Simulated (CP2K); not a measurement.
**C6H6 (fulvene) at PM3**

Aim: the vertical ionisation energy of C6H6 (fulvene) at PM3, from 2 runs. 

Program for the calculation: CP2K 2026.2.

1 further run of the same task is left out (set aside as unsound or not needed).

**Experimental background.**

NIST CCCBDB quotes, for the gas: dipole moment 0.42 D.

How close the calculation comes is told below.

## Step 1: The molecule

The species is C6H6 (12 atoms), meant as a singlet with charge 0. As SMILES, `C=C1C=CC=C1`. The shape is that of a PBE0-D4/def2-TZVP optimisation.

Bond lengths: C1–C2 1.336 Å, C2–C3 1.465 Å, C3–C4 1.346 Å, C4–C5 1.466 Å, C2–C6 1.465 Å, C5–C6 1.346 Å, C1–H7 1.084 Å, C1–H8 1.084 Å, C3–H9 1.081 Å, C4–H10 1.082 Å, C5–H11 1.082 Å, C6–H12 1.081 Å. Some angles: C1–C2–C3 126.8°, C1–C2–C6 126.8°, C3–C2–C6 106.3°, C2–C3–C4 107.8°, C3–C4–C5 109.0°, C4–C5–C6 109.0°, C2–C6–C5 107.8°, C2–C1–H7 121.3°, C2–C1–H8 121.3°, C2–C3–H9 124.6°.

## Step 2: The energy at PM3

The input, molecule.xyz:

```xyz
12

C     -0.818100    -1.597600     0.906600
C     -0.269900    -0.537800     0.305500
C      0.652900     0.430400     0.902600
C      0.964800     1.337500    -0.041700
C      0.261500     0.997400    -1.282700
C     -0.471600    -0.113400    -1.081700
H     -1.493400    -2.259800     0.376500
H     -0.605400    -1.830200     1.944100
H      1.002400     0.394600     1.924400
H      1.624900     2.186300     0.076600
H      0.333200     1.561600    -2.202900
H     -1.104400    -0.624200    -1.793300
```

The input, calc.inp:

```
&GLOBAL
   PROJECT calc
   RUN_TYPE ENERGY
   PRINT_LEVEL MEDIUM
&END GLOBAL

&FORCE_EVAL
   METHOD Quickstep
   &DFT
      CHARGE 0
      MULTIPLICITY 1
      &QS
         METHOD PM3
         EPS_DEFAULT 1.0E-10
         &SE
            &COULOMB
               CUTOFF [angstrom] 50
               RC_RANGE [angstrom] 0
            &END COULOMB
            &EXCHANGE
               CUTOFF [angstrom] 50
               RC_RANGE [angstrom] 0
            &END EXCHANGE
         &END SE
      &END QS
      ! cluster boundary conditions
      &POISSON
         PERIODIC NONE
         POISSON_SOLVER ANALYTIC
      &END POISSON
      ! self-consistent field
      &SCF
         SCF_GUESS ATOMIC
         EPS_SCF 1.0E-06
         MAX_SCF 150
         ADDED_MOS 2
         &DIAGONALIZATION
            ALGORITHM STANDARD
         &END DIAGONALIZATION
         &MIXING
            METHOD DIRECT_P_MIXING
            ALPHA 0.4
         &END MIXING
      &END SCF
      ! extra output
      &PRINT
         &MOMENTS
            PERIODIC F
            REFERENCE COM
            MAX_MOMENT 1
         &END MOMENTS
         &MO ON
            ENERGIES T
            OCCUPATION_NUMBERS T
            NDIGITS 6
            &EACH
               QS_SCF 0
            &END EACH
            ADD_LAST NUMERIC
         &END MO
         &HIRSHFELD OFF
         &END HIRSHFELD
      &END PRINT
   &END DFT
   ! structure
   &SUBSYS
      &CELL
         ABC [angstrom] 15.1 16.4 16.1
         PERIODIC NONE
      &END CELL
      &TOPOLOGY
         COORD_FILE_NAME molecule.xyz
         COORD_FILE_FORMAT XYZ
         &CENTER_COORDINATES
         &END CENTER_COORDINATES
      &END TOPOLOGY
   &END SUBSYS
&END FORCE_EVAL
```

Run with:

```
$ OMP_NUM_THREADS=1 cp2k.psmp -i calc.inp -o calc.out
```

The log of the run, shortened:

```text
CP2K| version string:                                       CP2K version 2026.2
[...]
 GLOBAL| Method name                                                        CP2K
[...]
 GLOBAL| Run type                                                         ENERGY
[...]
                             - Atoms:                                         12
[...]
                             - Spherical basis functions:                     30
[...]
 Number of electrons:                                                         30
[...]
     1 P_Mix/Diag. 0.40E+00    0.0     0.75090761       -20.1043429278 -2.01E+01
[...]
    15 DIIS/Diag.  0.22E-06    0.0     0.00000036       -29.4499069905 -1.97E-11
  *** SCF run converged in    15 steps ***
  Core-core repulsion energy [eV]:                           2343.34655663117383
  Core Hamiltonian energy [eV]:                             -1205.26846958908823
  Two-electron integral energy [eV]:                        -3878.90162140197117
  Electronic energy [eV]:                                   -3144.71928029007358
  Total energy [eV]:                                         -801.37272365890021
  Atomic reference energy [eV]:                               803.83851339846399
  Heat of formation [kcal/mol]:                                56.86246673781898
[...]
 SE_DIPOLE| Moment [Debye]          0.28752008       0.55649113      -0.31540256
 SE_DIPOLE| Derivative [a.u.]       0.00000000       0.00000000       0.00000000
 ENERGY| Total FORCE_EVAL ( QS ) energy [hartree]            -29.449906990519260
[...]
```

Wall time 0.26 s (1 thread of Arm Neoverse V1, shared host).

## Step 3: The doublet cation, same level

molecule.xyz is that of step 2.

The input, gas.inp:

```
&GLOBAL
   PROJECT_NAME gas
   RUN_TYPE ENERGY
   PRINT_LEVEL MEDIUM
&END GLOBAL

&FORCE_EVAL
   METHOD QS
   &DFT
      CHARGE 1
      MULTIPLICITY 2
      SPIN_POLARIZED T
      &QS
         METHOD PM3
         EPS_DEFAULT 1.0E-10
         &SE
            &COULOMB
               CUTOFF [angstrom] 50
               RC_RANGE [angstrom] 0
            &END COULOMB
            &EXCHANGE
               CUTOFF [angstrom] 50
               RC_RANGE [angstrom] 0
            &END EXCHANGE
         &END SE
      &END QS
      &POISSON
         PERIODIC NONE
         POISSON_SOLVER ANALYTIC
      &END POISSON
      &SCF
         SCF_GUESS ATOMIC
         EPS_SCF 1.0E-06
         MAX_SCF 150
         ADDED_MOS 2
         &DIAGONALIZATION
            ALGORITHM STANDARD
         &END DIAGONALIZATION
         &MIXING
            METHOD DIRECT_P_MIXING
            ALPHA 0.4
         &END MIXING
      &END SCF
      &PRINT
         &MOMENTS
            PERIODIC F
            REFERENCE COM
            MAX_MOMENT 1
         &END MOMENTS
         &MO ON
            ENERGIES T
            OCCUPATION_NUMBERS T
            NDIGITS 6
            &EACH
               QS_SCF 0
            &END EACH
            ADD_LAST NUMERIC
         &END MO
         &HIRSHFELD OFF
         &END HIRSHFELD
      &END PRINT
   &END DFT
   &SUBSYS
      &CELL
         ABC 15.1 16.4 16.1
         PERIODIC NONE
      &END CELL
      &TOPOLOGY
         COORD_FILE_NAME molecule.xyz
         COORD_FILE_FORMAT XYZ
         &CENTER_COORDINATES
         &END CENTER_COORDINATES
      &END TOPOLOGY
   &END SUBSYS
&END FORCE_EVAL
```

Run with:

```
$ OMP_NUM_THREADS=1 cp2k.psmp -i gas.inp -o gas.out
```

The log of the run, shortened:

```text
CP2K| version string:                                       CP2K version 2026.2
[...]
 GLOBAL| Method name                                                        CP2K
[...]
 GLOBAL| Run type                                                         ENERGY
[...]
                             - Atoms:                                         12
[...]
                             - Spherical basis functions:                     30
[...]
 Number of electrons:                                                         15
[...]
     1 P_Mix/Diag. 0.40E+00    0.0     0.36798799       -19.7136430891 -1.97E+01
[...]
    24 DIIS/Diag.  0.88E-07    0.0     0.00000031       -29.1275855523 -1.61E-12
  *** SCF run converged in    24 steps ***
  Core-core repulsion energy [eV]:                           2343.34655663117383
  Core Hamiltonian energy [eV]:                             -1173.10278119717714
  Two-electron integral energy [eV]:                        -3925.69137342436125
  Electronic energy [eV]:                                   -3135.94846790935799
  Total energy [eV]:                                         -792.60191127818416
  Atomic reference energy [eV]:                               803.83851339846399
  Heat of formation [kcal/mol]:                               259.12222119293534
[...]
 SE_DIPOLE| Moment [Debye]          0.11425412       0.22210406      -0.12548585
 SE_DIPOLE| Derivative [a.u.]       0.00000000       0.00000000       0.00000000
 ENERGY| Total FORCE_EVAL ( QS ) energy [hartree]            -29.127585552295059
[...]
```

Run time: 0.32 s. Hardware: 1 thread of Arm Neoverse V1, shared host.

## Step 4: Outcome

Level: PM3.

| quantity | value |
| --- | --- |
| singlet C6H6: total energy | -29.44991 Eh |
| singlet C6H6: dipole moment | 0.70 D |
| singlet C6H6: HOMO energy | -9.25 eV |
| singlet C6H6: LUMO energy | -0.64 eV |
| singlet C6H6: HOMO–LUMO gap | 8.61 eV |
| singlet C6H6: heat of formation | 56.9 kcal/mol |
| doublet cation: total energy | -29.12759 Eh |
| doublet cation: HOMO energy (highest over α and β) | -15.55 eV |
| doublet cation: LUMO energy (lowest over α and β) | -8.33 eV |
| doublet cation: heat of formation | 259.1 kcal/mol |
| vertical ionisation energy (to the doublet cation) | 8.771 eV |

In words: The vertical ionisation energy comes to 8.77 eV (202 kcal/mol). The measured dipole moment is 0.42 D (NIST CCCBDB); the computed value is 0.28 D (67 %) too high.
